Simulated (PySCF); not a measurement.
PySCF input (TPSSh/def2-TZVPD):

```python
from pyscf import gto, scf, dft

mol = gto.M(
    atom='''
    N    -0.00000000   -0.00000000   -1.19434265
    N    -0.00000000   -0.00000000   -0.07337328
    O     0.00000000    0.00000000    1.10925144
    ''',
    basis='def2-tzvpd',
    charge=0,
    spin=0,
    verbose=4,
)

mf = dft.RKS(mol, xc='tpssh').density_fit(auxbasis='def2-universal-jkfit')
mf.grids.level = 3
mf.conv_tol = 1e-9
mf.max_cycle = 100
mf.max_memory = 1500
mf.kernel()
if not mf.converged:
    mf = mf.newton()
    mf.kernel(mf.make_rdm1())
mf.analyze()
```

Output:

```
PySCF version 2.14.0

[INPUT] verbose = 4
[INPUT] num. atoms = 3
[INPUT] num. electrons = 22
[INPUT] charge = 0
[INPUT] spin (= nelec alpha-beta = 2S) = 0
[INPUT] symmetry False subgroup None
[INPUT] Mole.unit = angstrom
[INPUT] Symbol           X                Y                Z      unit          X                Y                Z       unit  Magmom
[INPUT]  1 N      0.000000000000   0.000000000000  -1.194342650000 AA    0.000000000000   0.000000000000  -2.256980507387 Bohr   0.0
[INPUT]  2 N      0.000000000000   0.000000000000  -0.073373280000 AA    0.000000000000   0.000000000000  -0.138655404061 Bohr   0.0
[INPUT]  3 O      0.000000000000   0.000000000000   1.109251440000 AA    0.000000000000   0.000000000000   2.096181424879 Bohr   0.0

nuclear repulsion = 61.0534527481586
number of shells = 40
number of NR pGTOs = 159
number of NR cGTOs = 114
basis = def2-tzvpd
ecp = {}

******** <class 'pyscf.df.df_jk.DFRKS'> ********
method = DFRKS
initial guess = minao
damping factor = 0
level_shift factor = 0
DIIS = <class 'pyscf.scf.diis.CDIIS'>
diis_start_cycle = 1
diis_space = 8
diis_damp = 0
SCF conv_tol = 1e-09
SCF conv_tol_grad = None
SCF max_cycles = 100
direct_scf = False
XC library pyscf.dft.libxc version 7.1.2
    S. Lehtola, C. Steigemann, M. J. T. Oliveira, and M. A. L. Marques,  SoftwareX 7, 1–5 (2018)
XC functionals = tpssh
    V. N. Staroverov, G. E. Scuseria, J. Tao, and J. P. Perdew,  J. Chem. Phys. 119, 12129 (2003)
radial grids:
    Treutler-Ahlrichs [JCP 102, 346 (1995); DOI:10.1063/1.469408] (M4) radial grids

becke partition: Becke, JCP 88, 2547 (1988); DOI:10.1063/1.454033
pruning grids: <function nwchem_prune>
grids dens level: 3
symmetrized grids: False
atomic radii adjust function: <function treutler_atomic_radii_adjust>
small_rho_cutoff = 0
Set gradient conv threshold to 3.16228e-05
Initial guess from minao.
tot grids = 41888
******** <class 'pyscf.df.df.DF'> ********
auxbasis = def2-universal-jkfit
init E= -185.354941544722
  HOMO = -0.336862697823028  LUMO = -0.0218651467525278  gap/eV = 8.57152
cycle= 1 E= -184.649242757669  delta_E= 0.706  |g|= 0.759  |ddm|=  1.7
  HOMO = -0.281477138881264  LUMO = -0.0610795563792788  gap/eV = 5.99732
cycle= 2 E= -184.052500651923  delta_E= 0.597  |g|= 1.99  |ddm|= 1.23
  HOMO = -0.335350282628247  LUMO = -0.0279356865170268  gap/eV = 8.36518
cycle= 3 E= -184.668655826976  delta_E= -0.616  |g|= 0.627  |ddm|= 0.995
  HOMO = -0.327329340402354  LUMO = -0.0307701209764806  gap/eV = 8.06979
cycle= 4 E= -184.747520797359  delta_E= -0.0789  |g|= 0.131  |ddm|= 0.392
  HOMO = -0.33204367869692  LUMO = -0.034771877771935  gap/eV = 8.08918
cycle= 5 E= -184.750566514929  delta_E= -0.00305  |g|= 0.0195  |ddm|= 0.0548
  HOMO = -0.330164921318384  LUMO = -0.0320406686134698  gap/eV = 8.11237
cycle= 6 E= -184.750643173796  delta_E= -7.67e-05  |g|= 0.00417  |ddm|= 0.0125
  HOMO = -0.330884387096874  LUMO = -0.0325835254966874  gap/eV = 8.11718
cycle= 7 E= -184.750646690139  delta_E= -3.52e-06  |g|= 0.000414  |ddm|= 0.00361
  HOMO = -0.330830960951427  LUMO = -0.0325190585034433  gap/eV = 8.11748
cycle= 8 E= -184.750646709574  delta_E= -1.94e-08  |g|= 0.000242  |ddm|= 0.000524
  HOMO = -0.330828299071162  LUMO = -0.0325247466196126  gap/eV = 8.11725
cycle= 9 E= -184.750646722775  delta_E= -1.32e-08  |g|= 1.97e-05  |ddm|= 0.000174
  HOMO = -0.33082764095555  LUMO = -0.0325250237815046  gap/eV = 8.11723
cycle= 10 E= -184.750646722853  delta_E= -7.8e-11  |g|= 2.49e-06  |ddm|= 1.71e-05
  HOMO = -0.33082793205457  LUMO = -0.0325249445163563  gap/eV = 8.11724
Extra cycle  E= -184.750646722839  delta_E= 1.37e-11  |g|= 8.53e-06  |ddm|= 5.55e-06
converged SCF energy = -184.750646722839
**** SCF Summaries ****
Total Energy =                        -184.750646722839434
Nuclear Repulsion Energy =              61.053452748158612
One-electron Energy =                 -371.657985400992175
Two-electron Energy =                  125.853885929994149
Two-electron Coulomb Energy =          148.174625914118138
DFT Exchange-Correlation Energy =      -22.320739984123986
HOMO-LUMO gap [eV] =                     8.117237744821571
**** MO energy ****
MO #1   energy= -19.1554748801352  occ= 2
MO #2   energy= -14.4700202770441  occ= 2
MO #3   energy= -14.3433062134029  occ= 2
MO #4   energy= -1.22228483536482  occ= 2
MO #5   energy= -1.06440330981926  occ= 2
MO #6   energy= -0.588639510845816 occ= 2
MO #7   energy= -0.547698007719307 occ= 2
MO #8   energy= -0.547698007719301 occ= 2
MO #9   energy= -0.460343050045836 occ= 2
MO #10  energy= -0.330827932054639 occ= 2
MO #11  energy= -0.33082793205457  occ= 2
MO #12  energy= -0.0325249445163563 occ= 0
MO #13  energy= -0.0325249445163262 occ= 0
MO #14  energy= 0.00761584384829379 occ= 0
MO #15  energy= 0.0660405318499035 occ= 0
MO #16  energy= 0.0702444500114023 occ= 0
MO #17  energy= 0.070244450011423  occ= 0
MO #18  energy= 0.11511602122976   occ= 0
MO #19  energy= 0.159839050048134  occ= 0
MO #20  energy= 0.215872020898692  occ= 0
MO #21  energy= 0.239177444493267  occ= 0
MO #22  energy= 0.239177573696721  occ= 0
MO #23  energy= 0.259923280419297  occ= 0
MO #24  energy= 0.259923280419373  occ= 0
MO #25  energy= 0.330079416356459  occ= 0
MO #26  energy= 0.346474599209769  occ= 0
MO #27  energy= 0.379578020185981  occ= 0
MO #28  energy= 0.379578020185988  occ= 0
MO #29  energy= 0.381145278346769  occ= 0
MO #30  energy= 0.381145394502188  occ= 0
MO #31  energy= 0.397842783035852  occ= 0
MO #32  energy= 0.397842783035918  occ= 0
MO #33  energy= 0.483248789802261  occ= 0
MO #34  energy= 0.53485389805547   occ= 0
MO #35  energy= 0.554530144631203  occ= 0
MO #36  energy= 0.554530144631225  occ= 0
MO #37  energy= 0.55576546466354   occ= 0
MO #38  energy= 0.555765802716548  occ= 0
MO #39  energy= 0.623086268695552  occ= 0
MO #40  energy= 0.729671160566888  occ= 0
MO #41  energy= 0.79341360583443   occ= 0
MO #42  energy= 0.793413605834503  occ= 0
MO #43  energy= 0.875532152420675  occ= 0
MO #44  energy= 0.938265901497202  occ= 0
MO #45  energy= 0.966456021414484  occ= 0
MO #46  energy= 0.966456021414664  occ= 0
MO #47  energy= 1.03565543193488   occ= 0
MO #48  energy= 1.03565562914086   occ= 0
MO #49  energy= 1.0443305858502    occ= 0
MO #50  energy= 1.22329882328391   occ= 0
MO #51  energy= 1.22329882328394   occ= 0
MO #52  energy= 1.27305864776058   occ= 0
MO #53  energy= 1.35463124738831   occ= 0
MO #54  energy= 1.35463127033992   occ= 0
MO #55  energy= 1.65174849975177   occ= 0
MO #56  energy= 1.65174849975178   occ= 0
MO #57  energy= 1.75583877726112   occ= 0
MO #58  energy= 1.75583900925185   occ= 0
MO #59  energy= 1.77166822365493   occ= 0
MO #60  energy= 1.96554528029003   occ= 0
MO #61  energy= 1.96554528029007   occ= 0
MO #62  energy= 2.17611998205251   occ= 0
MO #63  energy= 2.25148606907084   occ= 0
MO #64  energy= 2.40621740115374   occ= 0
MO #65  energy= 2.40621740115386   occ= 0
MO #66  energy= 2.44248552836838   occ= 0
MO #67  energy= 2.47809301643608   occ= 0
MO #68  energy= 2.53926039128168   occ= 0
MO #69  energy= 2.53926039128177   occ= 0
MO #70  energy= 2.91065079982759   occ= 0
MO #71  energy= 3.12061428998824   occ= 0
MO #72  energy= 3.12061428998831   occ= 0
MO #73  energy= 3.41196472271986   occ= 0
MO #74  energy= 3.47313243883466   occ= 0
MO #75  energy= 3.47313418260857   occ= 0
MO #76  energy= 3.5015631537463    occ= 0
MO #77  energy= 3.58150215673995   occ= 0
MO #78  energy= 3.58150215673996   occ= 0
MO #79  energy= 3.98320022733175   occ= 0
MO #80  energy= 3.98320022733179   occ= 0
MO #81  energy= 4.04441150555739   occ= 0
MO #82  energy= 4.04441150555739   occ= 0
MO #83  energy= 4.33946783713252   occ= 0
MO #84  energy= 4.33946783713253   occ= 0
MO #85  energy= 4.42591035715446   occ= 0
MO #86  energy= 4.4259330888551    occ= 0
MO #87  energy= 4.55224323824941   occ= 0
MO #88  energy= 4.60217966178167   occ= 0
MO #89  energy= 4.60219596079533   occ= 0
MO #90  energy= 4.6730136846314    occ= 0
MO #91  energy= 4.67302105004615   occ= 0
MO #92  energy= 4.75534946082285   occ= 0
MO #93  energy= 4.98717276609206   occ= 0
MO #94  energy= 4.98717276609207   occ= 0
MO #95  energy= 5.08648148266456   occ= 0
MO #96  energy= 5.12574284285142   occ= 0
MO #97  energy= 5.12574284285144   occ= 0
MO #98  energy= 5.72839310307843   occ= 0
MO #99  energy= 5.72839721123645   occ= 0
MO #100 energy= 5.83552145087866   occ= 0
MO #101 energy= 5.83552145087872   occ= 0
MO #102 energy= 5.85804209653699   occ= 0
MO #103 energy= 6.36398679173318   occ= 0
MO #104 energy= 6.36405441629451   occ= 0
MO #105 energy= 6.44079445713567   occ= 0
MO #106 energy= 6.88391634142321   occ= 0
MO #107 energy= 6.88391634142327   occ= 0
MO #108 energy= 7.37023033098537   occ= 0
MO #109 energy= 7.37023033098539   occ= 0
MO #110 energy= 7.51166524446626   occ= 0
MO #111 energy= 7.69654300272254   occ= 0
MO #112 energy= 32.190295618574    occ= 0
MO #113 energy= 33.2666260879256   occ= 0
MO #114 energy= 44.4190232195859   occ= 0
 ** Mulliken pop on meta-lowdin orthogonal AOs  **
 ** Mulliken pop  **
pop of  0 N 1s            1.99994
pop of  0 N 2s            1.62972
pop of  0 N 3s            0.01279
pop of  0 N 4s            0.00148
pop of  0 N 5s            0.00068
pop of  0 N 6s            0.00004
pop of  0 N 2px           1.13298
pop of  0 N 2py           1.13298
pop of  0 N 2pz           1.23067
pop of  0 N 3px           0.00405
pop of  0 N 3py           0.00405
pop of  0 N 3pz           0.00415
pop of  0 N 4px           0.00005
pop of  0 N 4py           0.00005
pop of  0 N 4pz           0.00343
pop of  0 N 3dxy          0.00000
pop of  0 N 3dyz          0.00450
pop of  0 N 3dz^2         0.00944
pop of  0 N 3dxz          0.00450
pop of  0 N 3dx2-y2       0.00000
pop of  0 N 4dxy          0.00000
pop of  0 N 4dyz          0.00023
pop of  0 N 4dz^2         0.00069
pop of  0 N 4dxz          0.00023
pop of  0 N 4dx2-y2       0.00000
pop of  0 N 5dxy          0.00000
pop of  0 N 5dyz          0.00061
pop of  0 N 5dz^2         0.00109
pop of  0 N 5dxz          0.00061
pop of  0 N 5dx2-y2       0.00000
pop of  0 N 4f-3          0.00000
pop of  0 N 4f-2          0.00000
pop of  0 N 4f-1          0.00037
pop of  0 N 4f+0          0.00093
pop of  0 N 4f+1          0.00037
pop of  0 N 4f+2          0.00000
pop of  0 N 4f+3          0.00000
pop of  1 N 1s            1.99994
pop of  1 N 2s            1.03211
pop of  1 N 3s            0.01579
pop of  1 N 4s            0.00035
pop of  1 N 5s            0.00037
pop of  1 N 6s            0.00008
pop of  1 N 2px           1.18046
pop of  1 N 2py           1.18046
pop of  1 N 2pz           1.05010
pop of  1 N 3px           0.00355
pop of  1 N 3py           0.00355
pop of  1 N 3pz           0.01255
pop of  1 N 4px           0.00058
pop of  1 N 4py           0.00058
pop of  1 N 4pz           0.00016
pop of  1 N 3dxy          0.00000
pop of  1 N 3dyz          0.00792
pop of  1 N 3dz^2         0.00548
pop of  1 N 3dxz          0.00792
pop of  1 N 3dx2-y2       0.00000
pop of  1 N 4dxy          0.00000
pop of  1 N 4dyz          0.00001
pop of  1 N 4dz^2         0.00017
pop of  1 N 4dxz          0.00001
pop of  1 N 4dx2-y2       0.00000
pop of  1 N 5dxy          0.00000
pop of  1 N 5dyz          0.00002
pop of  1 N 5dz^2         0.00019
pop of  1 N 5dxz          0.00002
pop of  1 N 5dx2-y2       0.00000
pop of  1 N 4f-3          0.00000
pop of  1 N 4f-2          0.00000
pop of  1 N 4f-1          0.00166
pop of  1 N 4f+0          0.00459
pop of  1 N 4f+1          0.00166
pop of  1 N 4f+2          0.00000
pop of  1 N 4f+3          0.00000
pop of  2 O 1s            1.99996
pop of  2 O 2s            1.74673
pop of  2 O 3s            0.00918
pop of  2 O 4s            0.00103
pop of  2 O 5s            0.00123
pop of  2 O 6s            0.00040
pop of  2 O 2px           1.65352
pop of  2 O 2py           1.65352
pop of  2 O 2pz           1.20445
pop of  2 O 3px           0.00413
pop of  2 O 3py           0.00413
pop of  2 O 3pz           0.00478
pop of  2 O 4px           0.00066
pop of  2 O 4py           0.00066
pop of  2 O 4pz           0.00239
pop of  2 O 5px           0.00016
pop of  2 O 5py           0.00016
pop of  2 O 5pz           0.00026
pop of  2 O 3dxy          0.00000
pop of  2 O 3dyz          0.00359
pop of  2 O 3dz^2         0.00966
pop of  2 O 3dxz          0.00359
pop of  2 O 3dx2-y2       0.00000
pop of  2 O 4dxy          0.00000
pop of  2 O 4dyz          0.00008
pop of  2 O 4dz^2         0.00139
pop of  2 O 4dxz          0.00008
pop of  2 O 4dx2-y2       0.00000
pop of  2 O 5dxy          0.00000
pop of  2 O 5dyz          0.00054
pop of  2 O 5dz^2         0.00084
pop of  2 O 5dxz          0.00054
pop of  2 O 5dx2-y2       0.00000
pop of  2 O 4f-3          0.00000
pop of  2 O 4f-2          0.00000
pop of  2 O 4f-1          0.00031
pop of  2 O 4f+0          0.00076
pop of  2 O 4f+1          0.00031
pop of  2 O 4f+2          0.00000
pop of  2 O 4f+3          0.00000
 ** Mulliken atomic charges  **
charge of    0N =     -0.18065
charge of    1N =      0.48969
charge of    2O =     -0.30905
Dipole moment(X, Y, Z, Debye): -0.00000,  0.00000,  0.00698
```
